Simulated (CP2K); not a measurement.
# PBE/DZVP-MOLOPT-SR-GTH (core potential) run of C4H6 (methylenecyclopropane)

What is the vertical ionisation energy of C4H6 (methylenecyclopropane) at PBE/DZVP-MOLOPT-SR-GTH (core potential)? 

Program for the calculation: CP2K 2026.2.

**Experimental background.**

NIST CCCBDB quotes, for the gas: dipole moment 0.4 D.

How close the calculation comes is told below.

**1. Starting point**

C4H6: 10 atoms, total charge 0, spin state singlet. SMILES: `C=C1CC1`. The shape is that of a PBE0-D4/def2-TZVP optimisation.

Bond lengths: C1–C2 1.314 Å, C2–C3 1.458 Å, C2–C4 1.458 Å, C3–C4 1.528 Å, C1–H5 1.085 Å, C1–H6 1.085 Å, C3–H7 1.085 Å, C3–H8 1.085 Å, C4–H9 1.085 Å, C4–H10 1.085 Å. Some angles: C1–C2–C3 148.4°, C1–C2–C4 148.4°, C3–C2–C4 63.2°, C2–C3–C4 58.4°, C2–C4–C3 58.4°, C2–C1–H5 121.2°, C2–C1–H6 121.2°, C2–C3–H7 118.7°, C2–C3–H8 118.7°, C4–C3–H7 117.7°.

**2. A single-point energy at PBE/DZVP-MOLOPT-SR-GTH (core potential)**

gas.inp reads:

```
&GLOBAL
  PROJECT gas
  RUN_TYPE ENERGY
  PRINT_LEVEL MEDIUM
&END GLOBAL

&FORCE_EVAL
  METHOD Quickstep
  &DFT
    BASIS_SET_FILE_NAME BASIS_MOLOPT
    POTENTIAL_FILE_NAME GTH_POTENTIALS
    &QS
      METHOD GPW
      EPS_DEFAULT 1.0E-10
    &END QS
    &MGRID
      CUTOFF 400
      REL_CUTOFF 50
      NGRIDS 4
    &END MGRID
    &POISSON
      PERIODIC NONE
      POISSON_SOLVER MULTIPOLE
    &END POISSON
    &SCF
      SCF_GUESS ATOMIC
      EPS_SCF 1.0E-06
      MAX_SCF 100
      ADDED_MOS 3
      &DIAGONALIZATION
        ALGORITHM STANDARD
      &END DIAGONALIZATION
      &MIXING
        METHOD DIRECT_P_MIXING
        ALPHA 0.4
      &END MIXING
    &END SCF
    &XC
      &XC_FUNCTIONAL PBE
      &END XC_FUNCTIONAL
    &END XC
    &PRINT
      &MOMENTS
        PERIODIC F
        REFERENCE COM
        MAX_MOMENT 1
      &END MOMENTS
      &MO ON
        ENERGIES T
        OCCUPATION_NUMBERS T
        NDIGITS 6
        &EACH
          QS_SCF 0
        &END EACH
        ADD_LAST NUMERIC
      &END MO
      &HIRSHFELD OFF
      &END HIRSHFELD
    &END PRINT
  &END DFT
  &SUBSYS
    &CELL
      ABC 10.4 10.7 10.5
      PERIODIC NONE
    &END CELL
    &COORD
      SCALED T
      C    0.38696298   0.57600000   0.40783381
      C    0.48113125   0.52100841   0.46973571
      C    0.56064375   0.41022056   0.48800238
      C    0.57952067   0.52781215   0.56840714
      H    0.33523510   0.52813364   0.33253952
      H    0.35807452   0.67092430   0.43014238
      H    0.51856779   0.32907570   0.53392048
      H    0.63341202   0.38842617   0.41732619
      H    0.66476490   0.58372617   0.55086429
      H    0.54992356   0.52438224   0.66746048
    &END COORD
    &KIND C
      BASIS_SET DZVP-MOLOPT-SR-GTH-q4
      POTENTIAL GTH-PBE-q4
    &END KIND
    &KIND H
      BASIS_SET DZVP-MOLOPT-SR-GTH-q1
      POTENTIAL GTH-PBE-q1
    &END KIND
  &END SUBSYS
&END FORCE_EVAL
```

Launch:

```bash
OMP_NUM_THREADS=1 cp2k.psmp -i gas.inp -o gas.out
```

The log of the run:

```text
CP2K| version string:                                       CP2K version 2026.2
[...]
 GLOBAL| Method name                                                        CP2K
[...]
 GLOBAL| Run type                                                         ENERGY
[...]
 DFT| Spin restricted Kohn-Sham (RKS) calculation                            RKS
 DFT| Multiplicity                                                             1
[...]
 DFT| Charge                                                                   0
[...]
 FUNCTIONAL| PBE:
 QS| Method:                                                                 GPW
[...]
 QS| Density cutoff [a.u.]:                                                200.0
[...]
 QS| Relative density cutoff [a.u.]:                                        25.0
[...]
                             - Atoms:                                         10
[...]
                             - Spherical basis functions:                     82
[...]
 Number of electrons:                                                         22
[...]
     1 P_Mix/Diag. 0.40E+00    1.2     0.91662012       -25.2559387750 -2.53E+01
[...]
    13 DIIS/Diag.  0.59E-06    1.3     0.00000055       -26.2453814963 -4.82E-12
  *** SCF run converged in    13 steps ***
[...]
  Overlap energy of the core charge distribution:               0.00000361077723
  Self energy of the core charge distribution:                -61.80287546027719
  Core Hamiltonian energy:                                     19.80413401716260
  Hartree energy:                                              24.88244244915352
  Exchange-correlation energy:                                 -9.12908611311214
  Total energy:                                               -26.24538149629598
[...]
                     Mulliken Population Analysis
 #  Atom  Element  Kind  Atomic population                           Net charge
       1     C        1          4.180851                             -0.180851
       2     C        1          3.897038                              0.102962
       3     C        1          4.162297                             -0.162297
       4     C        1          4.162292                             -0.162292
       5     H        2          0.944321                              0.055679
       6     H        2          0.944330                              0.055670
       7     H        2          0.927212                              0.072788
       8     H        2          0.927236                              0.072764
       9     H        2          0.927223                              0.072777
      10     H        2          0.927199                              0.072801
 # Total charge                             22.000000                 -0.000000
[...]
  Dipole moment [Debye]
    X=  0.2948999E+00 Y= -0.1778053E+00 Z=  0.1972868E+00  Total=      0.3968662
 ENERGY| Total FORCE_EVAL ( QS ) energy [hartree]            -26.245381496295984
[...]
```

Wall time 18 s (1 thread of Arm Neoverse V2, shared host); peak memory 0.87 GiB.

**3. The doublet cation at the same level**

mol.inp reads:

```
&GLOBAL
    PROJECT_NAME mol
    RUN_TYPE ENERGY
    PRINT_LEVEL MEDIUM
&END GLOBAL

&FORCE_EVAL
    METHOD QUICKSTEP
    &DFT
        BASIS_SET_FILE_NAME BASIS_MOLOPT
        POTENTIAL_FILE_NAME GTH_POTENTIALS
        CHARGE 1
        MULTIPLICITY 2
        SPIN_POLARIZED T
        # Quickstep
        &QS
            METHOD GPW
            EPS_DEFAULT 1.0E-10
        &END QS
        &MGRID
            CUTOFF 400
            REL_CUTOFF 50
            NGRIDS 4
        &END MGRID
        # isolated system
        &POISSON
            PERIODIC NONE
            POISSON_SOLVER MULTIPOLE
        &END POISSON
        # self-consistent field
        &SCF
            SCF_GUESS ATOMIC
            EPS_SCF 1.0E-06
            MAX_SCF 50
            &OT ON
                MINIMIZER DIIS
                PRECONDITIONER FULL_ALL
            &END OT
            &OUTER_SCF
                EPS_SCF 1.0E-06
                MAX_SCF 5
            &END OUTER_SCF
        &END SCF
        &XC
            &XC_FUNCTIONAL PBE
            &END XC_FUNCTIONAL
        &END XC
        &PRINT
            &MOMENTS
                PERIODIC F
                REFERENCE COM
                MAX_MOMENT 1
            &END MOMENTS
            &MO_CUBES
                NLUMO 3
                NHOMO -1
                WRITE_CUBE F
            &END MO_CUBES
            &HIRSHFELD OFF
            &END HIRSHFELD
        &END PRINT
    &END DFT
    &SUBSYS
        # vacuum box
        &CELL
            ABC [angstrom] 10.4 10.7 10.5
            PERIODIC NONE
        &END CELL
        &COORD
            C     -1.246550     0.749310    -0.827290
            C     -0.267200     0.160900    -0.177320
            C      0.559730    -1.024530     0.014480
            C      0.756050     0.233700     0.858730
            H     -1.784520     0.237140    -1.617880
            H     -1.546990     1.765000    -0.593050
            H      0.122140    -1.892780     0.496620
            H      1.316520    -1.257730    -0.727620
            H      1.642590     0.831980     0.674530
            H      0.448240     0.197000     1.898790
        &END COORD
        &TOPOLOGY
            &CENTER_COORDINATES
            &END CENTER_COORDINATES
        &END TOPOLOGY
        &KIND C
            BASIS_SET DZVP-MOLOPT-SR-GTH-q4
            POTENTIAL GTH-PBE-q4
        &END KIND
        &KIND H
            BASIS_SET DZVP-MOLOPT-SR-GTH-q1
            POTENTIAL GTH-PBE-q1
        &END KIND
    &END SUBSYS
&END FORCE_EVAL
```

Launch:

```bash
OMP_NUM_THREADS=1 cp2k.psmp -i mol.inp -o mol.out
```

The log of the run, cut to the lines that bear on the results:

```text
CP2K| version string:                                       CP2K version 2026.2
[...]
 GLOBAL| Method name                                                        CP2K
[...]
 GLOBAL| Run type                                                         ENERGY
[...]
 DFT| Spin unrestricted (spin-polarized) Kohn-Sham calculation               UKS
 DFT| Multiplicity                                                             2
[...]
 DFT| Charge                                                                   1
[...]
 FUNCTIONAL| PBE:
 QS| Method:                                                                 GPW
[...]
 QS| Density cutoff [a.u.]:                                                200.0
[...]
 QS| Relative density cutoff [a.u.]:                                        25.0
[...]
                             - Atoms:                                         10
[...]
                             - Spherical basis functions:                     82
[...]
 Number of electrons:                                                         11
[...]
     1 OT DIIS     0.15E+00    2.0     0.10693453       -23.3777158777 -2.34E+01
[...]
     5 OT DIIS     0.15E+00    2.2     0.00000064       -25.8914068278 -1.17E-09
  *** SCF run converged in     5 steps ***
[...]
  Overlap energy of the core charge distribution:               0.00000361077769
  Self energy of the core charge distribution:                -61.80287546027719
  Core Hamiltonian energy:                                     19.50974566055555
  Hartree energy:                                              25.21599854138633
  Exchange-correlation energy:                                 -8.81427918026337
  Total energy:                                               -25.89140682782099
[...]
                     Mulliken Population Analysis
 #  Atom  Element  Kind  Atomic population (alpha,beta) Net charge  Spin moment
       1     C        1         2.244634     1.628054     0.127312     0.616579
       2     C        1         2.030696     1.694173     0.275131     0.336523
       3     C        1         2.020091     2.015081    -0.035172     0.005010
       4     C        1         2.020082     2.015099    -0.035181     0.004983
[...]
  Dipole moment [Debye]
    X= -0.1184130E+01 Y=  0.7134508E+00 Z= -0.7871081E+00  Total=      1.5908222
[...]
 HOMO - LUMO gap [eV] :    0.837600
 ENERGY| Total FORCE_EVAL ( QS ) energy [hartree]            -25.891406827820994
[...]
```

Run time: 2 min. Hardware: 1 thread of Arm Neoverse V2, shared host; peak memory 1.1 GiB.

**4. Summary of results**

Level: PBE/DZVP-MOLOPT-SR-GTH (core potential).

| quantity | value |
| --- | --- |
| singlet C4H6: total energy | -26.24538 Eh |
| singlet C4H6: dipole moment | 0.40 D |
| singlet C4H6: HOMO energy | -6.19 eV |
| singlet C4H6: LUMO energy | -0.63 eV |
| singlet C4H6: HOMO–LUMO gap | 5.56 eV |
| doublet cation: total energy | -25.89141 Eh |
| doublet cation: HOMO energy (highest over α and β) | -13.81 eV |
| doublet cation: LUMO energy (lowest over α and β) | -12.97 eV |
| doublet cation: ⟨S²⟩ | 0.752 |
| vertical ionisation energy (to the doublet cation) | 9.632 eV |

The vertical ionisation energy comes to 9.63 eV (929 kJ/mol). −ε(HOMO) before ionisation, 6.19 eV, is 3.44 eV below this ionisation energy. At PBE/DZVP-MOLOPT-SR-GTH: The measured dipole moment is 0.40 D (NIST CCCBDB); the computed value is within 0.01 D.
